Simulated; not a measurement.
# AlN (singlet): correlated methods under varied settings at distance Al1–N2 = 1.320 Å

What do other methods and options give for AlN (singlet) at this geometry, and how long do they take?

Program: an electronic-structure code, Gaussian basis. Level of theory: the settings change from run to run. These are calculated values, not measurements.

22 further runs of the same task are left out: 3 for a known fault of the program, 15 that didn't finish, 4 set aside as unsound or not needed.

## Step 1: What is computed

The geometry derives from a PBE0/def2-TZVP stationary point (not a proven minimum). One bond is set to the value named and the two fragments are kept rigid.

2 atoms, charge 0, spin multiplicity 1.

Atoms are counted from 1 here; the program's logs count them from 0.

Bond lengths: Al1–N2 1.320 Å.

## Step 2: BCCD(T) on RHF/6-31G

in.yaml

```yaml
crystal:
  periodic: [false, false, false]
  atoms:
    - {symbol: Al, position_ang: [0.000000, 0.000000, 0.000000]}
    - {symbol: N, position_ang: [0.000000, 0.000000, 1.320000]}
basis:
  gaussian: {orbitals: 6-31G}
magnetization: {spin_polarized: false}
correlation: {method: bccd_t, electrons: outside_noble_gas}
accuracy: high
```

Started as:

```sh
dft run in.yaml --threads 1 --pin off --events-out ev --progress --plain --max-ram 2393MiB
```

What it wrote, shortened:

```text
Functional definition: HF
  name "HF"
  cite "Fock, Z. Phys. 61, 126 (1930) doi:10.1007/BF01340294"
  parent pbe
[...]
476 factors; integrals over basis functions are off by at most 3.6e-9 eV
[...]
mean field -8052.99355951 eV, -295.9420547970 hartree, gradient 4.7e-8 eV, S^2 0.000000; 3 other end points of the search recorded, 0 dependent functions left out; unrestricted orbitals would lower it
[...]
determinant -8052.99355951 eV, -295.9420547970 hartree, with singles and doubles -8058.39335621 eV, -296.1404936654 hartree
determinant -8049.83169393 eV, -295.8258583800 hartree, with singles and doubles -8053.08492354 eV, -295.9454123630 hartree
[...]
unrestricted determinant -8054.86266848 eV, -296.0107432847 hartree, S^2 1.1623
6 core orbitals not correlated: weight in the atoms' cores, before any rotation towards them, 0.999 or more for the frozen orbitals, at most 0.001 for the correlated occupied ones
reference -8052.99355951 eV, -295.9420547970 hartree; 4, 4 occupied and 12, 12 virtual orbitals, 476 factors
second order -4.36863415 eV of doubles, -0.00000000 eV of singles
cycle   1  -4.55842344 eV  change    8.4e-1 eV  update   1.7e-1
[...]
cycle  25  -5.27921665 eV  change   5.6e-10 eV  update  1.8e-10
perturbative correction -0.47910725 eV, -0.0176068669 hartree
Total energy: -8058.75188342 eV, -296.1536692975 hartree
```

Wall time 1 s (1 thread of AMD EPYC 7B13, shared host).

From the report: correlation -5.7583 eV; largest double amplitude 0.33.

## Step 3: BCCD on RHF/def2-mTZVP

in.yaml

```yaml
crystal:
  periodic: [false, false, false]
  atoms:
    - {symbol: Al, position_ang: [0.000000, 0.000000, 0.000000]}
    - {symbol: N, position_ang: [0.000000, 0.000000, 1.320000]}
basis:
  gaussian: {orbitals: def2-mTZVP}
magnetization: {spin_polarized: false}
correlation: {method: bccd, electrons: valence}
scf: {lower_state_search: full}
output: {forces: true}
```

Same command.

What it wrote, shortened:

```text
Functional definition: HF
  name "HF"
  cite "Fock, Z. Phys. 61, 126 (1930) doi:10.1007/BF01340294"
  parent pbe
[...]
345 factors; integrals over basis functions are off by at most 1.3e-3 eV
[...]
mean field -8055.61387523 eV, -296.0383496234 hartree, gradient 1.9e-6 eV, S^2 0.000000; 9 other end points of the search recorded, 0 dependent functions left out; unrestricted orbitals would lower it
determinant -8055.61387523 eV, -296.0383496234 hartree, with singles and doubles -8062.67483995 eV, -296.2978352908 hartree
determinant -8052.64041555 eV, -295.9290769958 hartree, with singles and doubles -8057.88250269 eV, -296.1217201448 hartree
determinant -8042.95258914 eV, -295.5730559419 hartree, with singles and doubles -8047.61176653 eV, -295.7442775527 hartree
[...]
unrestricted determinant -8057.36490640 eV, -296.1026988320 hartree, S^2 1.0277
6 core orbitals not correlated: weight in the atoms' cores, before any rotation towards them, 0.999 or more for the frozen orbitals, at most 0.001 for the correlated occupied ones
reference -8055.61387523 eV, -296.0383496234 hartree; 4, 4 occupied and 31, 31 virtual orbitals, 345 factors
second order -6.35654032 eV of doubles, -0.00000000 eV of singles
cycle   1  -6.60588152 eV  change    4.6e-1 eV  update   1.2e-1
[...]
cycle  13  -6.94577305 eV  change   -2.5e-7 eV  update   1.0e-6
WARN: the results are in doubt because among natural orbitals full CI differs from the method by -0.272 eV
[...]
Total energy: -8062.55964828 eV, -296.2936020751 hartree
Atom 0 at     0.000000     0.000000     0.000000 Å, force    -0.000000     0.000000   -29.698453 eV/Å
Atom 1 at     0.000000     0.000000     1.320000 Å, force    -0.000000     0.000000    29.698454 eV/Å
Dipole moment:     0.000000     0.000000    -0.760860 e Å
In doubt: among natural orbitals full CI differs from the method by -0.272 eV
```

Run time: 2.4 s. Hardware: 1 thread of AMD EPYC 7B13, shared host.

From the report: correlation -6.9458 eV; largest double amplitude 0.29. The program marks this result as in doubt; its last lines say why.

## Step 4: CCSD/6-31G*

in.yaml

```yaml
crystal:
  periodic: [false, false, false]
  atoms:
    - {symbol: Al, position_ang: [0.000000, 0.000000, 0.000000]}
    - {symbol: N, position_ang: [0.000000, 0.000000, 1.320000]}
basis:
  gaussian: {orbitals: "6-31G*", fitting: {mean_field: def2-universal-jkfit}, point_charges: [{charge: 0.50, position_ang: [2.532, 0.681, -0.376]}]}
magnetization: {spin_polarized: false}
hamiltonian: {xc: {name: r2SCAN}, pseudopotentials: {relativity: scalar}}
correlation: {method: ccsd, electrons: valence, diis_vectors: 4}
scf: {lower_state_search: off}
```

Same command.

What it wrote, shortened:

```text
Functional definition: r2SCAN
  name "r2SCAN"
  cite "Furness, Kaplan, Ning, Perdew & Sun, J. Phys. Chem. Lett. 11, 8208 (2020) doi:10.1021/acs.jpclett.0c02405"
  cite "Furness, Kaplan, Ning, Perdew & Sun, J. Phys. Chem. Lett. 11, 9248 (2020) doi:10.1021/acs.jpclett.0c03077"
  parent r2scan
[...]
205 factors; integrals over basis functions are off by at most 1.4e-2 eV
[...]
mean field -8087.28572013 eV, -297.2022684556 hartree, gradient 2.0e-6 eV, S^2 0.000000; 0 other end points of the search recorded, 0 dependent functions left out
6 core orbitals not correlated: weight in the atoms' cores, before any rotation towards them, 0.999 or more for the frozen orbitals, at most 0.001 for the correlated occupied ones
reference -8065.46778706 eV, -296.4004742041 hartree; 4, 4 occupied and 24, 24 virtual orbitals, 205 factors
second order -7.77265628 eV of doubles, -0.25063564 eV of singles
cycle   1  -6.58544284 eV  change    8.4e-1 eV  update   1.4e-1
[...]
cycle  18  -7.29533128 eV  change   -2.5e-6 eV  update   1.1e-6
WARN: these amplitudes may be one of several solutions (largest doubles amplitude 0.28, level shift 1.68 eV)
Total energy: -8072.76311834 eV, -296.6685726835 hartree
Relativity: scalar
Checks for a lower state left out: stability, starts, cluster_reference, orbital_swaps, neighbouring_geometries, increment
```

Run time: 0.6 s. Hardware: 1 thread of AMD EPYC 7B13, shared host.

From the report: correlation -7.2953 eV; T1 0.015; largest double amplitude 0.28. The orbitals are Kohn-Sham ones, so correlation energy and T1 don't compare with those on Hartree-Fock orbitals. The report flags that the cluster equations may have other roots.

## Step 5: NEVPT2(6,7)/def2-mTZVP

in.yaml

```yaml
crystal:
  periodic: [false, false, false]
  atoms:
    - {symbol: Al, position_ang: [0.000000, 0.000000, 0.000000]}
    - {symbol: N, position_ang: [0.000000, 0.000000, 1.320000]}
basis:
  gaussian: {orbitals: def2-mTZVP}
hamiltonian: {pseudopotentials: {relativity: none}}
correlation: {method: sc_nevpt2, electrons: outside_noble_gas, active_space: {window: {electrons: 6, orbitals: 7}}}
output: {forces: true}
```

Same command.

What it wrote, shortened:

```text
Functional definition: HF
  name "HF"
  cite "Fock, Z. Phys. 61, 126 (1930) doi:10.1007/BF01340294"
  parent pbe
[...]
345 factors; integrals over basis functions are off by at most 1.3e-3 eV
[...]
mean field -8055.61387523 eV, -296.0383496234 hartree, gradient 1.9e-6 eV, S^2 0.000000; 9 other end points of the search recorded, 0 dependent functions left out; unrestricted orbitals would lower it
reference -8055.61387523 eV, -296.0383496234 hartree; 10, 10 occupied and 31, 31 virtual orbitals, 345 factors
state -8059.59789411 eV, -296.1847596169 hartree
state -8059.59789411 eV, -296.1847596169 hartree; corrected -8062.62571954 eV, -296.2960301492 hartree
[...]
Total energy: -8062.62571954 eV, -296.2960301492 hartree
Atom 0 at     0.000000     0.000000     0.000000 Å, force    -0.000000     0.000000   -30.331159 eV/Å
Atom 1 at     0.000000     0.000000     1.320000 Å, force     0.000000    -0.000000    30.331159 eV/Å
Dipole moment:     0.000000    -0.000000    -0.705916 e Å
```

Wall time 2.5 s (1 thread of AMD EPYC 7B13, shared host).

From the report: 321 determinants; active occupations 1.95, 1.95, 1.68, 0.32, 0.05, 0.05, 0.01.

## Step 6: NEVPT2(2,4)/6-31G

in.yaml

```yaml
crystal:
  periodic: [false, false, false]
  atoms:
    - {symbol: Al, position_ang: [0.000000, 0.000000, 0.000000]}
    - {symbol: N, position_ang: [0.000000, 0.000000, 1.320000]}
basis:
  gaussian: {orbitals: 6-31G}
correlation: {method: sc_nevpt2, electrons: all, active_space: {window: {electrons: 2, orbitals: 4}, states: [{multiplicity: 1, weights: [1, 0.5, 1, 1]}], root: 2}}
accuracy: high
output: {forces: true}
```

Same command.

What it wrote, shortened:

```text
Functional definition: HF
  name "HF"
  cite "Fock, Z. Phys. 61, 126 (1930) doi:10.1007/BF01340294"
  parent pbe
[...]
476 factors; integrals over basis functions are off by at most 3.6e-9 eV
[...]
mean field -8052.99355951 eV, -295.9420547970 hartree, gradient 4.7e-8 eV, S^2 0.000000; 2 other end points of the search recorded, 0 dependent functions left out; unrestricted orbitals would lower it
reference -8052.99355951 eV, -295.9420547970 hartree; 10, 10 occupied and 12, 12 virtual orbitals, 476 factors
state -8052.99312148 eV, -295.9420386994 hartree
state -8052.18865421 eV, -295.9124750728 hartree
state -8049.75289638 eV, -295.8229626234 hartree
state -8047.59137854 eV, -295.7435283081 hartree
state -8052.99312148 eV, -295.9420386994 hartree; corrected -8058.23987251 eV, -296.1348532437 hartree
state -8052.18865421 eV, -295.9124750728 hartree; corrected -8055.94920167 eV, -296.0506726427 hartree
state -8049.75289638 eV, -295.8229626234 hartree; corrected -8052.35258461 eV, -295.9184994037 hartree
state -8047.59137854 eV, -295.7435283081 hartree; corrected -8051.62677364 eV, -295.8918263427 hartree
[...]
Total energy: -8052.35258461 eV, -295.9184994037 hartree
Atom 0 at     0.000000     0.000000     0.000000 Å, force    -0.000000     0.000000   -45.906509 eV/Å
Atom 1 at     0.000000     0.000000     1.320000 Å, force     0.000000    -0.000000    45.906509 eV/Å
Dipole moment:     0.000000    -0.000000    -0.101262 e Å
```

Wall time 0.91 s (1 thread of AMD EPYC 7B13, shared host).

From the report: 10 determinants; active occupations (of the averaged states) 0.97, 0.71, 0.29, 0.03.

## Step 7: CCSDT(Q)/B/6-31G

in.yaml

```yaml
crystal:
  periodic: [false, false, false]
  atoms:
    - {symbol: Al, position_ang: [0.000000, 0.000000, 0.000000]}
    - {symbol: N, position_ang: [0.000000, 0.000000, 1.320000]}
basis:
  gaussian: {orbitals: 6-31G}
magnetization: {spin_polarized: true, initial_magnetization: 0}
hamiltonian: {xc: {name: PBE}, pseudopotentials: {relativity: none}}
correlation: {method: ccsdt_q_b, electrons: all}
```

Launched as before.

What it wrote, shortened:

```text
Functional definition: PBE
  name "PBE"
  cite "Perdew, Burke & Ernzerhof, Phys. Rev. Lett. 77, 3865 (1996) doi:10.1103/PhysRevLett.77.3865"
  parent pbe
[...]
456 factors; integrals over basis functions are off by at most 1.2e-7 eV
[...]
mean field -8070.96461585 eV, -296.6024789362 hartree, gradient 1.7e-6 eV, S^2 0.386805; 9 other end points of the search recorded, 0 dependent functions left out
reference -8053.27957119 eV, -295.9525655321 hartree; 10, 10 occupied and 12, 12 virtual orbitals, 456 factors
second order -5.11860865 eV of doubles, -0.62009103 eV of singles
cycle   1  -4.28966249 eV  change     1.5e0 eV  update   2.0e-1
[...]
cycle  22  -5.53989149 eV  change   -1.3e-6 eV  update   2.4e-6
perturbative correction -0.09865926 eV, -0.0036256608 hartree
Total energy: -8058.91812193 eV, -296.1597784501 hartree
```

Run time: 16 s. Hardware: 1 thread of AMD EPYC 7B13, shared host; peak memory 0.45 GiB.

From the report: ⟨S²⟩ of the determinant 0.387 (pure singlet: 0.00); correlation -5.6386 eV; T1 0.038; largest double amplitude 0.38. The orbitals are Kohn-Sham ones, so correlation energy and T1 don't compare with those on Hartree-Fock orbitals.

## Step 8: The runs in one table

Where basis and cores are those of an earlier FCI/6-31G run (-8058.7923 eV), and the state is the same kind, the miss against it is given. † marks a result that the program doubts.

```tsv
level	correlated	functions	energy (eV)	from FCI (meV)	time
BCCD(T) on RHF/6-31G	outside noble gas	22	-8058.7519	40.4	1 s
BCCD on RHF/def2-mTZVP †	valence	41	-8062.5596		2.4 s
CCSD/6-31G* (beside a point charge, on r2SCAN orbitals, relativity set) †	valence	34	-8072.7631		0.6 s
NEVPT2(6,7)/def2-mTZVP	outside noble gas	41	-8062.6257		2.5 s
NEVPT2(2,4)/6-31G (excited root 2 of an average)	all	22	-8052.3526		0.91 s
CCSDT(Q)/B/6-31G (on PBE orbitals)	all	22	-8058.9181		16 s
```

## Step 9: Summary of results

```
quantity                                                                             value
    runs                                                                                 6
quickest  CCSD/6-31G* (beside a point charge, on r2SCAN orbitals, relativity set) †, 0.6 s
 slowest                                          CCSDT(Q)/B/6-31G (on PBE orbitals), 16 s
```

What this shows: Total energies in different bases, with other cores or another treatment of relativity can't be set against each other. CCSDT(Q)/B/6-31G (on PBE orbitals) took 27 times as long as CCSD/6-31G* (beside a point charge, on r2SCAN orbitals, relativity set) †; the jobs differ in more than the method.
